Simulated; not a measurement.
# C4H4N2: single points with varied inputs

How do the results and run time of C4H4N2 respond when the settings are drawn wide?

Program: an electronic-structure code, Gaussian basis. Level of theory: the settings change from run to run. These are calculated values, not measurements.

## Step 1: The molecule

The geometry comes from an earlier relaxation with PBE0-D4 in a triple-zeta def2 set; it is a stationary point, not always the lowest conformer.

10 atoms, charge 0, spin multiplicity 1.

Atoms are counted from 1 here; the program's logs count them from 0.

Bond lengths: C1–C2 1.375 Å, C1–C6 1.389 Å, C1–H7 1.083 Å, C2–C3 1.389 Å, C2–H8 1.083 Å, C3–N4 1.326 Å, C3–H9 1.085 Å, N4–N5 1.318 Å, N5–C6 1.326 Å, C6–H10 1.085 Å. Angles: C2–C1–C6 116.8°, C2–C1–H7 122.3°, C6–C1–H7 120.9°, C1–C2–C3 116.8°, C1–C2–H8 122.3°, C3–C2–H8 120.9°, C2–C3–N4 123.6°, C2–C3–H9 121.3°, N4–C3–H9 115.0°, C3–N4–N5 119.6°, N4–N5–C6 119.6°, C1–C6–N5 123.6°, C1–C6–H10 121.3°, N5–C6–H10 115.0°.

## Step 2: LC-wPBE/6-31G

Options: a point charge of -1.00 e beside it.

The input, in.yaml:

```yaml
crystal:
  periodic: [false, false, false]
  atoms:
    - {symbol: C, position_ang: [0.803829, -0.300944, -0.624348]}
    - {symbol: C, position_ang: [0.096688, -1.007362, 0.319988]}
    - {symbol: C, position_ang: [-0.915591, -0.325758, 0.983120]}
    - {symbol: N, position_ang: [-1.221125, 0.943415, 0.750665]}
    - {symbol: N, position_ang: [-0.543511, 1.620334, -0.154235]}
    - {symbol: C, position_ang: [0.435217, 1.023662, -0.820763]}
    - {symbol: H, position_ang: [1.611468, -0.744774, -1.194101]}
    - {symbol: H, position_ang: [0.309226, -2.045682, 0.544941]}
    - {symbol: H, position_ang: [-1.519771, -0.811851, 1.742154]}
    - {symbol: H, position_ang: [0.943572, 1.648960, -1.547420]}
basis:
  gaussian: {orbitals: 6-31G, point_charges: [{charge: -1.00, position_ang: [4.776, 0.628, 0.724]}]}
hamiltonian: {xc: {name: LC-wPBE}}
output: {forces: true}
```

Command:

```bash
$ dft run in.yaml --threads 4 --pin off --events-out ev --progress --plain --max-ram 10444MiB
```

Standard output, shortened:

```text
Functional definition: LC-wPBE
  name "LC-wPBE"
  cite "Vydrov & Scuseria, J. Chem. Phys. 125, 234109 (2006) doi:10.1063/1.2409292"
  cite "Heyd & Scuseria, J. Chem. Phys. 120, 7274 (2004) doi:10.1063/1.1668634"
  cite "Ernzerhof & Perdew, J. Chem. Phys. 109, 3313 (1998) doi:10.1063/1.476928"
  cite "Perdew, Burke & Ernzerhof, Phys. Rev. Lett. 77, 3865 (1996) doi:10.1103/PhysRevLett.77.3865"
  parent pbe
[...]
903 factors; integrals over basis functions are off by at most 2.1e-4 eV
334 factors; integrals over basis functions are off by at most 1.1e-5 eV
[...]
mean field -7184.05620841 eV, -264.0091961307 hartree, gradient 8.7e-5 eV, S^2 0.000000; 0 other end points of the search recorded, 0 dependent functions left out
[...]
reference -7184.05620841 eV, -264.0091961309 hartree; 21, 21 occupied and 41, 41 virtual orbitals, 903 factors
Total energy: -7184.05620841 eV, -264.0091961309 hartree
Atom 0 at     0.803829    -0.300944    -0.624348 Å, force     0.228650    -0.196622    -0.210497 eV/Å
Atom 1 at     0.096688    -1.007362     0.319988 Å, force    -0.001507    -0.213203     0.029758 eV/Å
Atom 2 at    -0.915591    -0.325758     0.983120 Å, force    -0.138446    -0.655821     0.438600 eV/Å
Atom 3 at    -1.221125     0.943415     0.750665 Å, force    -0.777797     0.006663     0.674829 eV/Å
Atom 4 at    -0.543511     1.620334    -0.154235 Å, force     0.038253     0.860949    -0.478003 eV/Å
Atom 5 at     0.435217     1.023662    -0.820763 Å, force     0.592663     0.144258    -0.611677 eV/Å
Atom 6 at     1.611468    -0.744774    -1.194101 Å, force     0.048194     0.111413     0.129175 eV/Å
Atom 7 at     0.309226    -2.045682     0.544941 Å, force     0.031831     0.056094     0.013289 eV/Å
Atom 8 at    -1.519771    -0.811851     1.742154 Å, force     0.056511     0.046610    -0.050361 eV/Å
Atom 9 at     0.943572     1.648960    -1.547420 Å, force     0.001595    -0.091182     0.145600 eV/Å
Dipole moment:     0.750881    -0.812011    -0.251952 e Å
```

Run time: 0.95 s. Hardware: 4 threads of Arm Neoverse V2, shared host.

Largest force 1.030 eV/Å, dipole 5.45 D.

## Step 3: B3LYP5/x2c-TZVPPall

Edit in.yaml of step 2 so:

```diff
@@ -14,4 +14,4 @@
 basis:
-  gaussian: {orbitals: 6-31G, point_charges: [{charge: -1.00, position_ang: [4.776, 0.628, 0.724]}]}
-hamiltonian: {xc: {name: LC-wPBE}}
+  gaussian: {orbitals: x2c-TZVPPall}
+hamiltonian: {xc: {name: B3LYP5}}
 output: {forces: true}
```

Launched as before.

Standard output, shortened:

```text
Functional definition: B3LYP5
  name "B3LYP5"
  cite "Stephens, Devlin, Chabalowski & Frisch, J. Phys. Chem. 98, 11623 (1994) doi:10.1021/j100096a001"
  cite "Becke, Phys. Rev. A 38, 3098 (1988) doi:10.1103/PhysRevA.38.3098"
  cite "Lee, Yang & Parr, Phys. Rev. B 37, 785 (1988) doi:10.1103/PhysRevB.37.785"
  cite "Vosko, Wilk & Nusair, Can. J. Phys. 58, 1200 (1980) doi:10.1139/p80-159"
[...]
1266 factors; their error is unknown
[...]
mean field -7193.43908739 eV, -264.3540105734 hartree, gradient 9.0e-6 eV, S^2 0.000000; 0 other end points of the search recorded, 0 dependent functions left out
[...]
reference -7193.43932474 eV, -264.3540192959 hartree; 21, 21 occupied and 221, 221 virtual orbitals, 1266 factors
Total energy: -7193.43932474 eV, -264.3540192959 hartree
Relativity: scalar
Atom 0 at     0.803829    -0.300944    -0.624348 Å, force     0.164076    -0.088719    -0.116245 eV/Å
Atom 1 at     0.096688    -1.007362     0.319988 Å, force     0.041946    -0.210628     0.046625 eV/Å
Atom 2 at    -0.915591    -0.325758     0.983120 Å, force    -0.122792    -0.222629     0.204732 eV/Å
Atom 3 at    -1.221125     0.943415     0.750665 Å, force    -0.284849     0.018397     0.257044 eV/Å
Atom 4 at    -0.543511     1.620334    -0.154235 Å, force     0.037717     0.340618    -0.173535 eV/Å
Atom 5 at     0.435217     1.023662    -0.820763 Å, force     0.204332     0.104212    -0.232290 eV/Å
Atom 6 at     1.611468    -0.744774    -1.194101 Å, force    -0.041897     0.025046     0.028724 eV/Å
Atom 7 at     0.309226    -2.045682     0.544941 Å, force    -0.012679     0.054238    -0.010292 eV/Å
Atom 8 at    -1.519771    -0.811851     1.742154 Å, force     0.035654     0.018278    -0.040539 eV/Å
Atom 9 at     0.943572     1.648960    -1.547420 Å, force    -0.021508    -0.038814     0.035776 eV/Å
Dipole moment:     0.482958    -0.701665    -0.163236 e Å
```

Run time: 3.5 s. Hardware: 4 threads of Arm Neoverse V2, shared host; peak memory 0.63 GiB.

Largest force 0.384 eV/Å, dipole 4.17 D.

## Step 4: B3LYP/aug-pcseg-2

This run has atoms shaken by 0.15 Å, high accuracy.

The input, in.yaml:

```yaml
crystal:
  periodic: [false, false, false]
  atoms:
    - {symbol: C, position_ang: [0.860347, -0.406602, -0.897154]}
    - {symbol: C, position_ang: [-0.042538, -0.833211, 0.328595]}
    - {symbol: C, position_ang: [-0.808328, -0.196184, 0.865206]}
    - {symbol: N, position_ang: [-1.413359, 0.901795, 0.458103]}
    - {symbol: N, position_ang: [-0.750146, 1.532028, -0.093966]}
    - {symbol: C, position_ang: [0.562099, 0.831110, -0.696897]}
    - {symbol: H, position_ang: [2.040857, -0.615032, -1.319113]}
    - {symbol: H, position_ang: [0.379413, -1.973878, 0.497548]}
    - {symbol: H, position_ang: [-1.120583, -0.699384, 1.715054]}
    - {symbol: H, position_ang: [1.071832, 1.698920, -1.541408]}
basis:
  gaussian: {orbitals: aug-pcseg-2}
hamiltonian: {xc: {name: B3LYP}}
accuracy: high
```

Launched as before.

Standard output, shortened:

```text
Functional definition: B3LYP
  name "B3LYP"
  cite "Stephens, Devlin, Chabalowski & Frisch, J. Phys. Chem. 98, 11623 (1994) doi:10.1021/j100096a001"
  cite "Becke, Phys. Rev. A 38, 3098 (1988) doi:10.1103/PhysRevA.38.3098"
  cite "Lee, Yang & Parr, Phys. Rev. B 37, 785 (1988) doi:10.1103/PhysRevB.37.785"
  cite "Vosko, Wilk & Nusair, Can. J. Phys. 58, 1200 (1980) doi:10.1139/p80-159"
[...]
5476 factors; integrals over basis functions are off by at most 3.6e-9 eV
[...]
mean field -7185.41389698 eV, -264.0590902657 hartree, gradient 7.6e-8 eV, S^2 0.000000; 0 other end points of the search recorded, 0 dependent functions left out
reference -7185.41394566 eV, -264.0590920544 hartree; 21, 21 occupied and 347, 347 virtual orbitals, 5476 factors
Total energy: -7185.41394566 eV, -264.0590920544 hartree
```

Wall time 45 s (4 threads of Arm Neoverse V2, shared host); peak memory 3.5 GiB.

## Step 5: wB97/def2-SVPD

The input, in.yaml:

```yaml
crystal:
  periodic: [false, false, false]
  atoms:
    - {symbol: C, position_ang: [0.803829, -0.300944, -0.624348]}
    - {symbol: C, position_ang: [0.096688, -1.007362, 0.319988]}
    - {symbol: C, position_ang: [-0.915591, -0.325758, 0.983120]}
    - {symbol: N, position_ang: [-1.221125, 0.943415, 0.750665]}
    - {symbol: N, position_ang: [-0.543511, 1.620334, -0.154235]}
    - {symbol: C, position_ang: [0.435217, 1.023662, -0.820763]}
    - {symbol: H, position_ang: [1.611468, -0.744774, -1.194101]}
    - {symbol: H, position_ang: [0.309226, -2.045682, 0.544941]}
    - {symbol: H, position_ang: [-1.519771, -0.811851, 1.742154]}
    - {symbol: H, position_ang: [0.943572, 1.648960, -1.547420]}
basis:
  gaussian: {orbitals: def2-SVPD}
hamiltonian: {xc: {name: wB97}}
```

Same command.

Standard output, shortened:

```text
Functional definition: wB97
  name "wB97"
  cite "Chai & Head-Gordon, J. Chem. Phys. 128, 084106 (2008) doi:10.1063/1.2834918"
  cite "Becke, J. Chem. Phys. 107, 8554 (1997) doi:10.1063/1.475007"
[...]
  # The coefficients of nought are those of the uniform gas.
[...]
      + integral(e_c_pw_opposite_spin*poly(b97_u_opposite, 1, cos1, cos2, cos3, cos4))
1282 factors; their error is unknown
560 factors; integrals over basis functions are off by at most 1.3e-5 eV
[...]
mean field -7185.18588221 eV, -264.0507108773 hartree, gradient 1.7e-5 eV, S^2 0.000000; 0 other end points of the search recorded, 0 dependent functions left out
reference -7185.18587228 eV, -264.0507105123 hartree; 21, 21 occupied and 131, 131 virtual orbitals, 1282 factors
Total energy: -7185.18587228 eV, -264.0507105123 hartree
```

Run time: 3.1 s. Hardware: 4 threads of Arm Neoverse V2, shared host.

## Step 6: HSE06/def2-SVP

Set apart from the defaults: density fitting with cc-pVTZ-jkfit, D3(BJ) dispersion, the search for lower states set to full.

Edit in.yaml of step 5 so:

```diff
@@ -14,3 +14,4 @@
 basis:
-  gaussian: {orbitals: def2-SVPD}
-hamiltonian: {xc: {name: wB97}}
+  gaussian: {orbitals: def2-SVP, fitting: {mean_field: cc-pVTZ-jkfit}}
+hamiltonian: {xc: {name: HSE06}, dispersion: d3bj}
+scf: {lower_state_search: full}
```

Launched as before.

Standard output, shortened:

```text
Functional definition: HSE06
  name "HSE06"
  cite "Heyd, Scuseria & Ernzerhof, J. Chem. Phys. 118, 8207 (2003) doi:10.1063/1.1564060"
  cite "Krukau, Vydrov, Izmaylov & Scuseria, J. Chem. Phys. 125, 224106 (2006) doi:10.1063/1.2404663"
  cite "Heyd & Scuseria, J. Chem. Phys. 120, 7274 (2004) doi:10.1063/1.1668634"
  cite "Ernzerhof & Perdew, J. Chem. Phys. 109, 3313 (1998) doi:10.1063/1.476928"
  cite "Perdew, Burke & Ernzerhof, Phys. Rev. Lett. 77, 3865 (1996) doi:10.1103/PhysRevLett.77.3865"
  parent pbe
[...]
  # The whole range is PBE's own exchange, as in plane waves. The composition of these papers is wPBEh.
[...]
594 factors; integrals over basis functions are off by at most 1.3e-1 eV
594 factors; integrals over basis functions are off by at most 1.8e-7 eV
[...]
mean field -7177.56904437 eV, -263.7707972496 hartree, gradient 5.6e-5 eV, S^2 0.000000; 0 other end points of the search recorded, 0 dependent functions left out
reference -7177.56907438 eV, -263.7707983524 hartree; 21, 21 occupied and 83, 83 virtual orbitals, 594 factors
Total energy: -7177.71983127 eV, -263.7763385660 hartree
```

It took 0.9 s on 4 threads of Arm Neoverse V2, shared host.

(Continued in part 2 of 2.)
